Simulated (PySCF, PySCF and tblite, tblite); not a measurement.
# CH3CH2CF(CH3)2 (C5H11F): conformers and averaged spectra, part 2 of 2

PySCF and tblite. Atoms count from 0. Earlier steps stand in the parts before.

## (9) Couplings, conformer 1: B3LYP/pcJ-1+pcSseg-1

What the job is given:

```
{"job": {"xc": "B3LYP", "basis": {"default": "pcSseg-1", "H": "pcJ-1", "F": "pcJ-1"}, "nuclei": ["H", "F", "P", "Si", "B"], "kind": "j"}, "charge": 0, "multiplicity": 1}
C      1.960356     0.294809     0.593790
C      0.896479    -0.568801    -0.063051
C     -0.415060     0.153309    -0.368907
C     -1.362976    -0.740930    -1.147140
C     -1.082253     0.733877     0.865422
F     -0.101808     1.231838    -1.203138
H      2.130995     1.205933     0.002690
H      2.914746    -0.246923     0.666345
H      1.678616     0.599429     1.612672
H      1.280849    -0.960136    -1.019461
H      0.668963    -1.448616     0.562084
H     -2.266768    -0.181971    -1.430029
H     -1.664974    -1.610298    -0.545112
H     -0.878857    -1.104028    -2.065286
H     -1.324843    -0.058503     1.589259
H     -2.013871     1.246361     0.584093
H     -0.426588     1.466681     1.355858
```

Log:

```text
coarse grid: 13336 points
cycle   1  E = -296.8708854526  dE =  2.954e-01  |g| = 6.474e-01  |ddm| = 2.898e+00
cycle   2  E = -296.8167579421  dE =  5.413e-02  |g| = 8.849e-01  |ddm| = 1.125e+00
cycle   3  E = -296.9567123867  dE = -1.400e-01  |g| = 9.384e-02  |ddm| = 6.687e-01
cycle   4  E = -296.9580653358  dE = -1.353e-03  |g| = 3.689e-02  |ddm| = 8.129e-02
cycle   5  E = -296.9583285808  dE = -2.632e-04  |g| = 4.330e-03  |ddm| = 3.004e-02
cycle   6  E = -296.9583316389  dE = -3.058e-06  |g| = 1.702e-03  |ddm| = 4.769e-03
final grid: 126736 points
cycle   7  E = -297.0107392538  dE = -7.586e-05  |g| = 8.777e-03  |ddm| = 2.747e-02
cycle   8  E = -297.0107225013  dE =  1.675e-05  |g| = 1.285e-02  |ddm| = 1.540e-02
cycle   9  E = -297.0107561909  dE = -3.369e-05  |g| = 1.159e-03  |ddm| = 9.173e-03
cycle  10  E = -297.0107563996  dE = -2.087e-07  |g| = 3.001e-04  |ddm| = 9.985e-04
cycle  11  E = -297.0107564156  dE = -1.602e-08  |g| = 4.280e-05  |ddm| = 2.428e-04
cycle  12  E = -297.0107564159  dE = -3.308e-10  |g| = 1.822e-05  |ddm| = 4.975e-05
converged SCF energy = -297.0107564159

Indirect spin-spin couplings (Hz)
  i      j    bonds     total        FC       PSO       DSO        SD
  5 F    6 H    4      1.088     1.175    -1.298     1.318    -0.108
  5 F    7 H    4      1.014     1.343     0.919    -1.110    -0.138
  5 F    8 H    4     -0.183    -0.405     1.062    -0.556    -0.285
  5 F    9 H    3      6.762     5.574     1.562     0.106    -0.480
  5 F   10 H    3     32.836    33.972     1.004    -1.952    -0.188
  5 F   11 H    3      7.849     7.363     0.965     0.016    -0.496
  5 F   12 H    3     46.246    47.513     0.938    -1.989    -0.216
  5 F   13 H    3      6.918     6.394     0.993    -0.009    -0.459
  5 F   14 H    3     45.726    46.838     1.066    -1.975    -0.203
  5 F   15 H    3      5.640     4.979     1.144    -0.035    -0.448
  5 F   16 H    3      8.658     8.016     1.004     0.104    -0.466
  6 H    7 H    2    -14.691   -14.552     2.277    -2.416         -
  6 H    8 H    2    -13.561   -13.466     2.139    -2.234         -
  6 H    9 H    3      3.182     3.301     0.300    -0.420         -
  6 H   10 H    3     16.447    16.840     2.277    -2.670         -
  6 H   11 H    5     -0.286    -0.115     0.992    -1.162         -
  6 H   12 H    5     -0.165     0.031     1.062    -1.258         -
  7 H    8 H    2    -14.653   -14.546     2.302    -2.409         -
  7 H    9 H    3      5.201     5.276     0.076    -0.151         -
  7 H   10 H    3      2.909     3.043     0.417    -0.551         -
  7 H   11 H    5      0.382     0.570     1.145    -1.334         -
  7 H   15 H    5     -0.361    -0.144     1.290    -1.508         -
  8 H    9 H    3     16.536    16.926     2.261    -2.652         -
  8 H   10 H    3      5.344     5.430     0.178    -0.264         -
  8 H   11 H    5     -0.322    -0.143     0.987    -1.166         -
  8 H   15 H    5     -0.178    -0.057     0.784    -0.905         -
  9 H   10 H    2    -15.602   -15.636     1.697    -1.663         -
  9 H   11 H    4     -0.198     0.018     1.235    -1.451         -
  9 H   12 H    4     -0.257    -0.164     0.227    -0.320         -
  9 H   15 H    4      2.394     2.668     1.601    -1.876         -
  9 H   16 H    4     -0.690    -0.417     1.390    -1.663         -
 10 H   12 H    4      0.877     0.704    -1.219     1.392         -
 10 H   13 H    4     -0.249    -0.155     0.246    -0.339         -
 10 H   14 H    4      0.682     0.517    -1.159     1.324         -
 10 H   16 H    4     -0.228    -0.073     0.452    -0.606         -
 11 H   12 H    2    -14.450   -14.372     2.212    -2.290         -
 11 H   13 H    2    -13.253   -13.160     2.133    -2.225         -
 11 H   14 H    4     -0.250    -0.106     0.441    -0.585         -
 11 H   16 H    4     -0.320    -0.089     1.254    -1.485         -
 12 H   13 H    2    -14.328   -14.253     2.203    -2.278         -
 12 H   14 H    4      0.928     0.809    -1.011     1.130         -
 12 H   15 H    4     -0.294    -0.170     0.312    -0.436         -
 12 H   16 H    4      0.235     0.487     1.325    -1.576         -
 13 H   16 H    4      4.309     4.587     1.637    -1.916         -
 14 H   15 H    2    -14.370   -14.294     2.177    -2.253         -
 14 H   16 H    2    -14.359   -14.297     2.123    -2.184         -
 15 H   16 H    2    -13.723   -13.655     2.050    -2.117         -
```

Run time: 54 s. Hardware: 1 thread of Arm Neoverse N1, shared host; peak memory 1 GiB.

Key values: HOMO -8.64 eV, LUMO 0.97 eV; dipole 1.78 D.

## (10) Couplings, conformer 2: B3LYP/pcJ-1+pcSseg-1

What the job is given:

```
{"job": {"xc": "B3LYP", "basis": {"default": "pcSseg-1", "H": "pcJ-1", "F": "pcJ-1"}, "nuclei": ["H", "F", "P", "Si", "B"], "kind": "j"}, "charge": 0, "multiplicity": 1}
C      1.818710     0.155240     0.383190
C      0.869856    -0.003225    -0.793664
C     -0.616712    -0.078155    -0.448892
C     -0.968570    -1.299623     0.381397
C     -1.141897     1.202406     0.175070
F     -1.276309    -0.224679    -1.672765
H      1.747488    -0.687976     1.087163
H      1.624306     1.079988     0.947870
H      2.861183     0.200643     0.035333
H      0.995716     0.835445    -1.498050
H      1.115854    -0.916995    -1.359253
H     -0.606611    -2.214032    -0.111163
H     -2.060137    -1.374977     0.489928
H     -0.525607    -1.243706     1.385810
H     -0.907295     2.064414    -0.466593
H     -0.702874     1.374692     1.167908
H     -2.234099     1.142569     0.286800
```

Log:

```text
coarse grid: 13336 points
cycle   1  E = -296.8713653489  dE =  2.938e-01  |g| = 6.432e-01  |ddm| = 2.889e+00
cycle   2  E = -296.8217613649  dE =  4.960e-02  |g| = 8.685e-01  |ddm| = 1.139e+00
cycle   3  E = -296.9558452155  dE = -1.341e-01  |g| = 8.602e-02  |ddm| = 6.715e-01
cycle   4  E = -296.9569097490  dE = -1.065e-03  |g| = 3.847e-02  |ddm| = 7.817e-02
cycle   5  E = -296.9571987364  dE = -2.890e-04  |g| = 4.398e-03  |ddm| = 3.326e-02
cycle   6  E = -296.9572024089  dE = -3.673e-06  |g| = 1.496e-03  |ddm| = 4.984e-03
final grid: 126736 points
cycle   7  E = -297.0101218953  dE = -8.387e-05  |g| = 8.343e-03  |ddm| = 2.865e-02
cycle   8  E = -297.0101063000  dE =  1.560e-05  |g| = 1.226e-02  |ddm| = 1.481e-02
cycle   9  E = -297.0101373202  dE = -3.102e-05  |g| = 1.157e-03  |ddm| = 9.008e-03
cycle  10  E = -297.0101375197  dE = -1.995e-07  |g| = 3.267e-04  |ddm| = 1.072e-03
cycle  11  E = -297.0101375383  dE = -1.867e-08  |g| = 4.601e-05  |ddm| = 2.481e-04
cycle  12  E = -297.0101375388  dE = -4.494e-10  |g| = 1.335e-05  |ddm| = 5.946e-05
converged SCF energy = -297.0101375388

Indirect spin-spin couplings (Hz)
  i      j    bonds     total        FC       PSO       DSO        SD
  5 F    6 H    4     -1.615    -1.139     0.699    -1.136    -0.039
  5 F    7 H    4     -1.606    -1.123     0.694    -1.139    -0.038
  5 F    8 H    4      1.211     1.048     1.223    -1.189     0.130
  5 F    9 H    3      8.783     8.521     0.621     0.291    -0.650
  5 F   10 H    3      9.057     8.804     0.609     0.300    -0.656
  5 F   11 H    3      5.888     5.403     0.984    -0.052    -0.447
  5 F   12 H    3      9.410     8.895     0.982     0.051    -0.518
  5 F   13 H    3     46.673    47.941     0.907    -1.981    -0.194
  5 F   14 H    3      6.054     5.572     0.979    -0.045    -0.452
  5 F   15 H    3     46.664    47.933     0.906    -1.982    -0.193
  5 F   16 H    3      9.183     8.664     0.989     0.044    -0.514
  6 H    7 H    2    -13.290   -13.185     2.186    -2.291         -
  6 H    8 H    2    -15.138   -15.018     2.293    -2.413         -
  6 H    9 H    3     17.475    17.863     2.270    -2.658         -
  6 H   10 H    3      4.360     4.462     0.260    -0.362         -
  6 H   12 H    5     -0.206    -0.084     0.769    -0.890         -
  6 H   13 H    5      0.241    -0.146    -2.076     2.462         -
  6 H   14 H    5     -0.162     0.034     0.918    -1.114         -
  7 H    8 H    2    -15.157   -15.037     2.291    -2.411         -
  7 H    9 H    3      4.334     4.437     0.262    -0.364         -
  7 H   10 H    3     17.493    17.880     2.270    -2.658         -
  7 H   11 H    5     -0.158     0.037     0.912    -1.107         -
  7 H   15 H    5      0.234    -0.155    -2.087     2.477         -
  7 H   16 H    5     -0.208    -0.087     0.765    -0.886         -
  8 H    9 H    3      4.326     4.432     0.226    -0.332         -
  8 H   10 H    3      4.302     4.409     0.230    -0.337         -
  8 H   12 H    5     -0.367    -0.153     1.249    -1.463         -
  8 H   16 H    5     -0.366    -0.153     1.248    -1.461         -
  9 H   10 H    2    -14.730   -14.765     1.612    -1.576         -
  9 H   11 H    4     -0.255    -0.031     1.262    -1.485         -
  9 H   12 H    4      2.458     2.732     1.613    -1.887         -
  9 H   13 H    4     -0.582    -0.301     1.385    -1.665         -
  9 H   15 H    4     -0.203    -0.048     0.458    -0.613         -
  9 H   16 H    4     -0.390    -0.171     1.219    -1.437         -
 10 H   12 H    4     -0.401    -0.182     1.216    -1.435         -
 10 H   13 H    4     -0.196    -0.039     0.474    -0.630         -
 10 H   14 H    4     -0.259    -0.036     1.258    -1.481         -
 10 H   15 H    4     -0.569    -0.288     1.387    -1.668         -
 10 H   16 H    4      2.475     2.748     1.613    -1.887         -
 11 H   12 H    2    -13.467   -13.379     2.098    -2.187         -
 11 H   13 H    2    -14.068   -14.003     2.136    -2.201         -
 11 H   14 H    4      4.200     4.476     1.641    -1.917         -
 11 H   15 H    4      0.154     0.403     1.294    -1.543         -
 11 H   16 H    4     -0.288    -0.049     1.316    -1.554         -
 12 H   13 H    2    -14.784   -14.724     2.145    -2.205         -
 12 H   14 H    4     -0.299    -0.060     1.313    -1.552         -
 12 H   15 H    4     -0.221    -0.093     0.358    -0.485         -
 12 H   16 H    4      0.153    -0.043    -1.273     1.470         -
 13 H   14 H    4      0.175     0.425     1.296    -1.546         -
 13 H   15 H    4      0.969     0.828    -1.137     1.279         -
 13 H   16 H    4     -0.224    -0.099     0.346    -0.471         -
 14 H   15 H    2    -14.079   -14.014     2.136    -2.201         -
 14 H   16 H    2    -13.471   -13.382     2.098    -2.186         -
 15 H   16 H    2    -14.768   -14.708     2.146    -2.206         -
```

It took 55 s on 1 thread of Arm Neoverse N1, shared host; peak memory 1 GiB.

In short: HOMO -8.60 eV, LUMO 0.96 eV; dipole 1.88 D.

## (11) Averages: properties at WP04/pcSseg-1 in chloroform

What the job is given:

```
{"job": {"study": "conf", "smiles": "CCC(C)(C)F", "search": {"seed": 6326, "n_embed": 90, "ff_keep": 14, "window": 3.0, "nmax": 8, "temps": [220, 260, 298.15, 340, 380], "t_ref": 298.15, "order": 0.001, "geom": true}, "level": {"nmr": {"xc": "WP04", "basis": "pcSseg-1", "solvent": "chloroform"}, "sp": {"xc": "CAM-B3LYP", "basis": "def2-TZVP", "solvent": "chloroform"}, "j": {"xc": "B3LYP", "basis": {"default": "pcSseg-1", "H": "pcJ-1", "F": "pcJ-1"}, "nuclei": ["H", "F", "P", "Si", "B"], "top": 4}}, "kind": "conf"}, "charge": 0, "multiplicity": 1}
C      1.960356     0.294809     0.593790
C      0.896479    -0.568801    -0.063051
C     -0.415060     0.153309    -0.368907
C     -1.362976    -0.740930    -1.147140
C     -1.082253     0.733877     0.865422
F     -0.101808     1.231838    -1.203138
H      2.130995     1.205933     0.002690
H      2.914746    -0.246923     0.666345
H      1.678616     0.599429     1.612672
H      1.280849    -0.960136    -1.019461
H      0.668963    -1.448616     0.562084
H     -2.266768    -0.181971    -1.430029
H     -1.664974    -1.610298    -0.545112
H     -0.878857    -1.104028    -2.065286
H     -1.324843    -0.058503     1.589259
H     -2.013871     1.246361     0.584093
H     -0.426588     1.466681     1.355858
```

Log:

```text
conformer  sym    E(xTB)   E(DFT)   G(298.15 K)  weight  dipole/D
    1     C1      0.178    0.000    0.000   0.6553    2.258
    2     Cs      0.000    0.024    0.381   0.3447    2.320

mean shielding (ppm) by class
class atoms           220 K      260 K   298.15 K      340 K      380 K
  0 C  0            160.454    160.458    160.462    160.466    160.469
  1 C  1            135.207     135.21    135.212    135.215    135.218
  2 C  2             72.776     72.779     72.781     72.784     72.786
  3 C  3,4          145.253    145.251    145.249    145.247    145.245
  4 F  5            356.936     356.97    357.003    357.039    357.072
  5 H  6,7,8         30.561      30.56      30.56      30.56      30.56
  6 H  9,10          30.093     30.093     30.093     30.094     30.094
  7 H  11,12,13       30.24      30.24      30.24      30.24      30.24
```

The search (ETKDG and KDG, MMFF94s, GFN2-xTB) embedded 90 structures, kept 2 distinct ones after the force field and 2 after xTB; 2 were carried on (window 3.0 kcal/mol at the search's own energies). Energies: CAM-B3LYP/def2-TZVP in chloroform with D3(BJ).

The conformers at 298 K:

| no. | group | mirror pair | ΔE xTB | ΔE DFT | ΔG | weight (%) | μ (D) | C0–C1–C2–F5 (°) | A, B, C (GHz) |
| --- | --- | --- | --- | --- | --- | --- | --- | --- | --- |
| 1 | C1 | yes | 0.18 | 0.00 | 0.00 | 65.5 | 2.26 | 58 | 4.59, 2.62, 2.55 |
| 2 | Cs | no | 0.00 | 0.02 | 0.38 | 34.5 | 2.32 | -180 | 4.47, 2.55, 2.53 |

Energies in kcal/mol. ΔG holds xTB vibrations and rotation, symmetry numbers and mirror pairs.

Weights (%) by temperature:

| no. | 220 K | 260 K | 298 K | 340 K | 380 K |
| --- | --- | --- | --- | --- | --- |
| 1 | 65.2 | 65.4 | 65.5 | 65.7 | 65.9 |
| 2 | 34.8 | 34.6 | 34.5 | 34.3 | 34.1 |

Other ways of weighting, at the same temperature:

| scheme | 1 | 2 | mean μ (D) |
| --- | --- | --- | --- |
| DFT free energy | 66 | 34 | 2.28 |
| DFT energy, symmetry counted | 68 | 32 | 2.28 |
| DFT energy alone | 51 | 49 | 2.29 |
| xTB energy, symmetry counted | 60 | 40 | 2.28 |
| xTB free energy | 57 | 43 | 2.28 |
| lowest conformer only | 100 | 0 | 2.26 |
| equal weights | 50 | 50 | 2.29 |
| conformers found from three starts alone | 100 | 0 | 2.26 |

Shifts against references run at the same level ($^{13}$C TMS 173.1, $^{1}$H TMS 31.55, $^{19}$F CFCl3 180.0 ppm of shielding), by class of atoms, at 298 K:

| atoms | environment | no. 1 | no. 2 | average | measured |
| --- | --- | --- | --- | --- | --- |
| C2 | fully substituted sp3 carbon bonded to F | 99.9 | 101.3 | 100.3 | – |
| C1 | sp3 CH2 | 37.4 | 38.9 | 37.9 | – |
| C3, C4 | methyl carbon | 28.3 | 27.1 | 27.9 | – |
| C0 | methyl carbon | 12.0 | 14.0 | 12.7 | – |
| H9, H10 | hydrogen on an sp3 CH2 | 1.40 | 1.55 | 1.45 | – |
| H11, H12, H13 and 3 more | hydrogen on a methyl carbon | 1.31 | 1.30 | 1.31 | – |
| H6, H7, H8 | hydrogen on a methyl carbon | 1.04 | 0.89 | 0.99 | – |
| F5 | fluorine on an sp3 carbon | -183.3 | -165.1 | -177.0 | -139.2 |

Measured: G. Saielli, R. Bini, A. Bagno, Computational 19F NMR. 2. Organic compounds, RSC Adv. 2014, ESI (exp. from Berger-Braun-Kalinowski 1994 and Everett 1995).

Couplings (Hz, B3LYP/pcJ-1+pcSseg-1; one pair named for each class, the eight largest averages at most for each number of bonds), from conformers that hold 100 % of the weight:

| pair | bonds | no. 1 | no. 2 | average |
| --- | --- | --- | --- | --- |
| H9–H10 | 2 | -15.6 | -14.7 | -15.3 |
| H6–H7 | 2 | -14.3 | -14.5 | -14.4 |
| H11–H12 | 2 | -14.1 | -14.1 | -14.1 |
| F5–H11 | 3 | 20.2 | 20.6 | 20.3 |
| F5–H9 | 3 | 19.8 | 8.9 | 16.1 |
| H6–H9 | 3 | 8.3 | 8.7 | 8.4 |
| H11–H14 | 4 | 0.5 | 0.5 | 0.5 |

Effective distances for nuclear Overhauser effects, ⟨r⁻⁶⟩^(−1/6) as a mean over all pairs of two classes, so longer than the nearest pair where a class holds remote atoms (Å): H6···H9 2.63; H9···H11 3.04; H6···H11 3.30.

## (12) Results

This closing draws on all 2 parts.

| quantity | value |
| --- | --- |
| conformers | 2; the first in weight is no. 1 (C1), 66 % at 298 K |
| root-mean-square dipole | 2.28 D |
| averaged $^{13}$C shifts (WP04/pcSseg-1 in chloroform) | 100.3, 37.9, 27.9, 12.7 ppm |
| averaged $^{1}$H shifts (WP04/pcSseg-1 in chloroform) | 1.45, 1.31, 0.99 ppm |
| averaged $^{19}$F shifts (WP04/pcSseg-1 in chloroform) | -177.0 ppm |

At 298 K conformer 1 holds 66 % of the ensemble (65 % at 220 K, 66 % at 380 K). Among conformers over 5 %, C0 differs by 2.0 ppm, while the average moves by 0.0 ppm from 220 to 380 K. Against 1 measured $^{19}$F shift the average misses by 37.8 ppm, the leading conformer alone by 44.1 ppm. Vibration is missing from the shifts, so part of that gap is not the functional's. Among vicinal couplings, F5–H9 differs most between the conformers listed (19.8 for no. 1, 8.9 for no. 2; average 16.1 Hz).
